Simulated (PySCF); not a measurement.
# BCl (SMILES [B]Cl) at BHLYP/def2-TZVPPD

What is the vertical ionisation energy of BCl at BHLYP/def2-TZVPPD? Input form: a Python script.

The results are computed with PySCF 2.14.0.

2 further runs of the same task are left out: 2 set aside as unsound or not needed.

### 1 The structure to begin with

BCl has 2 atoms, charge 0, and is taken as a singlet. As SMILES, `[B]Cl`. The shape is that of a PBE0-D4/def2-TZVP optimisation.

Bond lengths: B1–Cl2 1.718 Å.

### 2 The energy at BHLYP/def2-TZVPPD

Contents of geometry.xyz:

```xyz
2

B      0.000000     0.000000    -0.069660
Cl     0.000000     0.000000     1.648190
```

Contents of job.py:

```python
from pyscf import gto, dft

system = gto.M(
    atom='geometry.xyz',
    verbose=3,
    basis='def2-tzvppd',
    max_memory=1860,
    spin=0,
)

calc0 = dft.RKS(system, xc='bhandhlyp')
calc0.grids.level = 5
calc0.conv_tol = 1e-10
calc0.kernel()
if not calc0.converged:
    calc0 = calc0.newton().run(calc0.mo_coeff, calc0.mo_occ)

e_final = calc0.e_tot
print('E = %.10f Eh' % e_final)
```

Command:

```bash
$ OMP_NUM_THREADS=1 python job.py
```

What it wrote:

```text
converged SCF energy = -484.991354667465
E = -484.9913546675 Eh
```

It took 5.4 s on 1 thread of Arm Neoverse V1, shared host; peak memory 0.4 GiB.

### 3 The doublet cation, same level

Edit geometry.xyz of step 2 so:

```diff
@@ -1,3 +1,3 @@
 2
-
+BCl
 B      0.000000     0.000000    -0.069660
```

Contents of input.py:

```python
from pyscf import gto, dft

mol = gto.Mole()
mol.atom = 'geometry.xyz'
mol.spin = 1
mol.basis = 'def2-tzvppd'
mol.verbose = 4
mol.max_memory = 1860
mol.charge = 1
mol.build()

myscf = dft.UKS(mol)
myscf.xc = 'bhandhlyp'
myscf.grids.level = 5
myscf.conv_tol = 1e-10
myscf.kernel()
if not myscf.converged:
    myscf = myscf.newton().run(myscf.mo_coeff, myscf.mo_occ)

e_tot = myscf.e_tot
print('Final energy', e_tot)
```

Command:

```bash
$ OMP_NUM_THREADS=1 python input.py
```

What it wrote:

```text
PySCF version 2.14.0

[INPUT] num. atoms = 2
[INPUT] num. electrons = 21
[INPUT] charge = 1
[INPUT] spin (= nelec alpha-beta = 2S) = 1
[INPUT] symmetry False subgroup None
[INPUT] Mole.unit = angstrom
[INPUT] Symbol           X                Y                Z      unit          X                Y                Z       unit  Magmom
[INPUT]  1 B      0.000000000000   0.000000000000  -0.069660000000 AA    0.000000000000   0.000000000000  -0.131638321837 Bohr   0.0
[INPUT]  2 Cl     0.000000000000   0.000000000000   1.648190000000 AA    0.000000000000   0.000000000000   3.114627701247 Bohr   0.0

nuclear repulsion = 26.183929288471
number of shells = 30
number of NR pGTOs = 124
number of NR cGTOs = 88
basis = def2-tzvppd
ecp = {}

******** <class 'pyscf.dft.uks.UKS'> ********
method = UKS
initial guess = minao
damping factor = 0
level_shift factor = 0
DIIS = <class 'pyscf.scf.diis.CDIIS'>
diis_start_cycle = 1
diis_space = 8
diis_damp = 0
SCF conv_tol = 1e-10
SCF conv_tol_grad = None
SCF max_cycles = 50
direct_scf = True
direct_scf_tol = 1e-13
number electrons alpha = 11  beta = 10
XC library pyscf.dft.libxc version 7.0.0
    S. Lehtola, C. Steigemann, M. J.T. Oliveira, and M. A.L. Marques.,  SoftwareX 7, 1–5 (2018)
XC functionals = bhandhlyp
    Defined through Gaussian implementation.
radial grids:
    Treutler-Ahlrichs [JCP 102, 346 (1995); DOI:10.1063/1.469408] (M4) radial grids

becke partition: Becke, JCP 88, 2547 (1988); DOI:10.1063/1.454033
pruning grids: <function nwchem_prune>
grids dens level: 5
symmetrized grids: False
atomic radii adjust function: <function treutler_atomic_radii_adjust>
small_rho_cutoff = 0
Set gradient conv threshold to 1e-05
tot grids = 86208
init E= -485.079449450414
[... the frontier-level lines of each cycle are left out ...]

cycle= 1 E= -484.544415776906  delta_E= 0.535  |g|= 0.276  |ddm|= 0.815
cycle= 2 E= -484.548160013557  delta_E= -0.00374  |g|= 0.353  |ddm|= 0.579
cycle= 3 E= -484.622606115119  delta_E= -0.0744  |g|= 0.0571  |ddm|= 0.282
cycle= 4 E= -484.624410330419  delta_E= -0.0018  |g|= 0.0165  |ddm|= 0.0681
cycle= 5 E= -484.624741165269  delta_E= -0.000331  |g|= 0.00543  |ddm|= 0.0266
cycle= 6 E= -484.624796688326  delta_E= -5.55e-05  |g|= 0.00167  |ddm|= 0.0117
cycle= 7 E= -484.624804442122  delta_E= -7.75e-06  |g|= 0.000647  |ddm|= 0.00454
cycle= 8 E= -484.624805771007  delta_E= -1.33e-06  |g|= 0.000198  |ddm|= 0.00215
cycle= 9 E= -484.624805888027  delta_E= -1.17e-07  |g|= 6.62e-05  |ddm|= 0.000551
cycle= 10 E= -484.624805905717  delta_E= -1.77e-08  |g|= 1.96e-05  |ddm|= 0.000219
cycle= 11 E= -484.624805906952  delta_E= -1.23e-09  |g|= 3.34e-06  |ddm|= 6.59e-05
cycle= 12 E= -484.624805906969  delta_E= -1.67e-11  |g|= 1.69e-06  |ddm|= 7.3e-06
Extra cycle  E= -484.624805906969  delta_E=    0  |g|= 1.93e-06  |ddm|= 2.64e-06
converged SCF energy = -484.624805906969  <S^2> = 0.75474223  2S+1 = 2.0047366
Final energy -484.6248059069685
```

Run time: 11 s. Hardware: 1 thread of Arm Neoverse V1, shared host; peak memory 0.41 GiB.

### 4 Results

At BHLYP/def2-TZVPPD:

```
                                          quantity          value
                         singlet BCl: total energy  -484.99135 Eh
                        singlet BCl: dipole moment         1.51 D
                          singlet BCl: HOMO energy       -8.61 eV
                          singlet BCl: LUMO energy       -0.84 eV
                        singlet BCl: HOMO–LUMO gap        7.76 eV
                      doublet cation: total energy  -484.62481 Eh
doublet cation: HOMO energy (highest over α and β)      -19.12 eV
 doublet cation: LUMO energy (lowest over α and β)      -11.38 eV
                              doublet cation: ⟨S²⟩          0.755
vertical ionisation energy (to the doublet cation)       9.974 eV
```

**Reading.** The vertical ionisation energy comes to 9.97 eV (230 kcal/mol). −ε(HOMO) before ionisation, 8.61 eV, is 1.37 eV below this ionisation energy.
